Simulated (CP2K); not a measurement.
**PBE0/cc-pVTZ run of HCN (hydrogen cyanide)**

What is the vertical singlet–triplet gap of HCN (hydrogen cyanide) at PBE0/cc-pVTZ? 

Program for the calculation: CP2K 2026.2.

3 further runs of the same task are left out: 1 that didn't finish, 2 set aside as unsound or not needed.

**What was measured.**

From NIST CCCBDB, for the gas: dipole moment 2.98 D.

The results are compared with them further down.

## (1) The structure to begin with

HCN has 3 atoms, charge 0, and is taken as a singlet. As SMILES, `C#N`. The coordinates come from a PBE0-D4/def2-TZVP relaxation.

Bond lengths: C1–N2 1.146 Å, C1–H3 1.069 Å. Angles: N2–C1–H3 180.0°.

## (2) A single-point energy at PBE0/cc-pVTZ

Contents of mol.inp:

```
&FORCE_EVAL
 METHOD QUICKSTEP
 &DFT
  BASIS_SET_FILE_NAME ./cc_pvtz.basis
  POTENTIAL_FILE_NAME POTENTIAL
  &QS
   METHOD GAPW
   EPS_DEFAULT 1.0E-10
  &END QS
  &MGRID
   CUTOFF 280
   REL_CUTOFF 50
   NGRIDS 4
  &END MGRID
  &POISSON
   PERIODIC NONE
   POISSON_SOLVER MULTIPOLE
  &END POISSON
  &SCF
   SCF_GUESS ATOMIC
   EPS_SCF 1.0E-07
   MAX_SCF 150
   ADDED_MOS 5
   &DIAGONALIZATION
    ALGORITHM STANDARD
   &END DIAGONALIZATION
   &MIXING
    METHOD DIRECT_P_MIXING
    ALPHA 0.4
   &END MIXING
  &END SCF
  &XC
   &XC_FUNCTIONAL
    &HYB_GGA_XC_PBEH
    &END HYB_GGA_XC_PBEH
   &END XC_FUNCTIONAL
   &HF
    FRACTION 0.25
    &SCREENING
     EPS_SCHWARZ 1.0E-10
    &END SCREENING
    &MEMORY
     MAX_MEMORY 1050
    &END MEMORY
   &END HF
  &END XC
  &PRINT
   &MOMENTS
    PERIODIC F
    REFERENCE COM
    MAX_MOMENT 1
   &END MOMENTS
   &MO ON
    ENERGIES T
    OCCUPATION_NUMBERS T
    NDIGITS 6
    &EACH
     QS_SCF 0
    &END EACH
    ADD_LAST NUMERIC
   &END MO
   &LOWDIN ON
   &END LOWDIN
   &HIRSHFELD OFF
   &END HIRSHFELD
  &END PRINT
 &END DFT
 &SUBSYS
  &CELL
   ABC 7.5 9.1 7.5
   PERIODIC NONE
  &END CELL
  &COORD
   C     -0.005600    -0.024400    -0.005600
   N      0.252000     1.061000     0.255200
   H     -0.246400    -1.036600    -0.249500
  &END COORD
  &TOPOLOGY
   &CENTER_COORDINATES
   &END CENTER_COORDINATES
  &END TOPOLOGY
  &KIND C
   BASIS_SET cc-pVTZ
   POTENTIAL ALL
   LEBEDEV_GRID 194
   RADIAL_GRID 100
  &END KIND
  &KIND N
   BASIS_SET cc-pVTZ
   POTENTIAL ALL
   LEBEDEV_GRID 194
   RADIAL_GRID 100
  &END KIND
  &KIND H
   BASIS_SET cc-pVTZ
   POTENTIAL ALL
   LEBEDEV_GRID 194
   RADIAL_GRID 100
  &END KIND
 &END SUBSYS
&END FORCE_EVAL

&GLOBAL
 PROJECT mol
 RUN_TYPE ENERGY
 PRINT_LEVEL MEDIUM
&END GLOBAL
```

Started as:

```bash
$ OMP_NUM_THREADS=1 cp2k.psmp -i mol.inp -o mol.out
```

Log:

```text
CP2K| version string:                                       CP2K version 2026.2
[...]
 GLOBAL| Method name                                                        CP2K
[...]
 GLOBAL| Run type                                                         ENERGY
[...]
 DFT| Spin restricted Kohn-Sham (RKS) calculation                            RKS
 DFT| Multiplicity                                                             1
[...]
 DFT| Charge                                                                   0
[...]
 FUNCTIONAL| HYB_GGA_XC_PBEH:
[...]
 QS| Method:                                                                GAPW
[...]
 QS| Density cutoff [a.u.]:                                                140.0
[...]
 QS| Relative density cutoff [a.u.]:                                        25.0
[...]
                             - Atoms:                                          3
[...]
                             - Spherical basis functions:                     74
[...]
 Number of electrons:                                                         14
[...]
     1 P_Mix/Diag. 0.40E+00    5.0     0.90718680       -93.5157622210 -9.35E+01
[...]
    14 DIIS/Diag.  0.40E-07    0.6     0.00000007       -93.3424406040 -2.98E-13
  *** SCF run converged in    14 steps ***
[...]
  Overlap energy of the core charge distribution:               0.00003587409607
  Self energy of the core charge distribution:                -78.32279732110520
  Core Hamiltonian energy:                                    -14.39774516532502
  Hartree energy:                                              28.77898262931849
  Exchange-correlation energy:                                 -3.61383030063379
  Hartree-Fock Exchange energy:                                -3.01212801660110
[...]
                     Mulliken Population Analysis
 #  Atom  Element  Kind  Atomic population                           Net charge
       1     C        1          6.086022                             -0.086022
       2     N        2          7.073867                             -0.073867
       3     H        3          0.840111                              0.159889
 # Total charge                             14.000000                  0.000000
[...]
  Dipole moment [Debye]
    X= -0.6806978E+00 Y= -0.2842775E+01 Z= -0.6892932E+00  Total=      3.0033057
 ENERGY| Total FORCE_EVAL ( QS ) energy [hartree]            -93.342440603978133
[...]
```

It took 13 s on 1 thread of Arm Neoverse V2, shared host; peak memory 0.39 GiB.

## (3) The triplet

Contents of molecule.xyz:

```xyz
3

C     -0.005600    -0.024400    -0.005600
N      0.252000     1.061000     0.255200
H     -0.246400    -1.036600    -0.249500
```

Contents of calc.inp:

```
&GLOBAL
 PROJECT_NAME calc
 RUN_TYPE ENERGY
 PRINT_LEVEL MEDIUM
&END GLOBAL
&FORCE_EVAL
 METHOD Quickstep
 &DFT
  BASIS_SET_FILE_NAME ./cc_pvtz.basis
  POTENTIAL_FILE_NAME POTENTIAL
  CHARGE 0
  MULTIPLICITY 3
  LSD T
  # Quickstep
  &QS
   METHOD GAPW
   EPS_DEFAULT 1.0E-10
  &END QS
  &MGRID
   CUTOFF 280
   REL_CUTOFF 50
   NGRIDS 4
  &END MGRID
  &POISSON
   PERIODIC NONE
   POISSON_SOLVER MULTIPOLE
  &END POISSON
  &SCF
   SCF_GUESS ATOMIC
   EPS_SCF 1.0E-06
   MAX_SCF 50
   &OT ON
    MINIMIZER DIIS
    PRECONDITIONER FULL_ALL
   &END OT
   &OUTER_SCF
    EPS_SCF 1.0E-06
    MAX_SCF 5
   &END OUTER_SCF
  &END SCF
  &XC
   &XC_FUNCTIONAL
    &HYB_GGA_XC_PBEH
    &END HYB_GGA_XC_PBEH
   &END XC_FUNCTIONAL
   # exact exchange
   &HF
    FRACTION 0.25
    &SCREENING
     EPS_SCHWARZ 1.0E-10
     SCREEN_ON_INITIAL_P F
    &END SCREENING
    &INTERACTION_POTENTIAL
     POTENTIAL_TYPE COULOMB
    &END INTERACTION_POTENTIAL
    &MEMORY
     MAX_MEMORY 1050
    &END MEMORY
   &END HF
  &END XC
  &PRINT
   &MOMENTS
    PERIODIC F
    REFERENCE COM
    MAX_MOMENT 1
   &END MOMENTS
   &MO_CUBES
    NLUMO 3
    NHOMO -1
    WRITE_CUBE F
   &END MO_CUBES
   &LOWDIN ON
   &END LOWDIN
   &HIRSHFELD OFF
   &END HIRSHFELD
   &MO_MOLDEN ON
    NDIGITS 8
    NLUMO 3
   &END MO_MOLDEN
  &END PRINT
 &END DFT
 &SUBSYS
  &CELL
   ABC [angstrom] 7.5 9.1 7.5
   PERIODIC NONE
  &END CELL
  &TOPOLOGY
   COORD_FILE_NAME molecule.xyz
   COORD_FILE_FORMAT XYZ
   &CENTER_COORDINATES
   &END CENTER_COORDINATES
  &END TOPOLOGY
  &KIND C
   BASIS_SET cc-pVTZ
   POTENTIAL ALL
   LEBEDEV_GRID 194
   RADIAL_GRID 100
  &END KIND
  &KIND N
   BASIS_SET cc-pVTZ
   POTENTIAL ALL
   LEBEDEV_GRID 194
   RADIAL_GRID 100
  &END KIND
  &KIND H
   BASIS_SET cc-pVTZ
   POTENTIAL ALL
   LEBEDEV_GRID 194
   RADIAL_GRID 100
  &END KIND
 &END SUBSYS
&END FORCE_EVAL
```

Started as:

```bash
$ OMP_NUM_THREADS=1 cp2k.psmp -i calc.inp > calc.out 2>&1
```

Log, shortened:

```text
CP2K| version string:                                       CP2K version 2026.2
[...]
 GLOBAL| Method name                                                        CP2K
[...]
 GLOBAL| Run type                                                         ENERGY
[...]
 DFT| Spin unrestricted (spin-polarized) Kohn-Sham calculation               UKS
 DFT| Multiplicity                                                             3
[...]
 DFT| Charge                                                                   0
[...]
 FUNCTIONAL| HYB_GGA_XC_PBEH:
[...]
 QS| Method:                                                                GAPW
[...]
 QS| Density cutoff [a.u.]:                                                140.0
[...]
 QS| Relative density cutoff [a.u.]:                                        25.0
[...]
                             - Atoms:                                          3
[...]
                             - Spherical basis functions:                     74
[...]
 Number of electrons:                                                          8
[...]
     1 OT DIIS     0.15E+00    5.5     0.24585820       -85.8482590054 -8.58E+01
[...]
    49 OT DIIS     0.15E+00    1.0     0.00000092       -93.0992704270 -2.93E-09
  *** SCF run converged in    49 steps ***
[...]
  Overlap energy of the core charge distribution:               0.00003587409607
  Self energy of the core charge distribution:                -78.32279732110520
  Core Hamiltonian energy:                                    -14.00140376796785
  Hartree energy:                                              28.63592826690078
  Exchange-correlation energy:                                 -3.64599896259760
  Hartree-Fock Exchange energy:                                -3.04006886704347
[...]
 WARNING : did not converge in ot_eigensolver
 number of iterations          299  exceeded maximum
 current gradient / target gradient   7.2168209130047387E-004  /    1.0000000000000001E-005
[...]
 WARNING : did not converge in ot_eigensolver
 number of iterations          299  exceeded maximum
 current gradient / target gradient   4.7531234666970659E-004  /    1.0000000000000001E-005
[...]
  Dipole moment [Debye]
    X= -0.5171285E+00 Y= -0.2165318E+01 Z= -0.5245012E+00  Total=      2.2871652
[...]
 HOMO - LUMO gap [eV] :    4.550440
 ENERGY| Total FORCE_EVAL ( QS ) energy [hartree]            -93.099270426998075
[...]
```

Run time: 56 s. Hardware: 1 thread of Arm Neoverse V2, shared host; peak memory 0.45 GiB.

## (4) Summary of results

Level: PBE0/cc-pVTZ.

```
                                        quantity         value
                           singlet: total energy  -93.34244 Eh
                          singlet: dipole moment        3.00 D
                            singlet: HOMO energy     -10.38 eV
                            singlet: LUMO energy       0.45 eV
                          singlet: HOMO–LUMO gap      10.83 eV
                           triplet: total energy  -93.09927 Eh
                          triplet: dipole moment        2.29 D
     triplet: HOMO energy (highest over α and β)      -3.81 eV
                                   triplet: ⟨S²⟩         2.007
vertical energy of the triplet above the singlet      6.617 eV
```

In words: At this shape the triplet lies 6.62 eV (153 kcal/mol) above the singlet. At PBE0/cc-pVTZ: Experiment gives 2.98 D for the dipole moment (NIST CCCBDB), so the computed value is 0.02 D (0.8 %) too high.
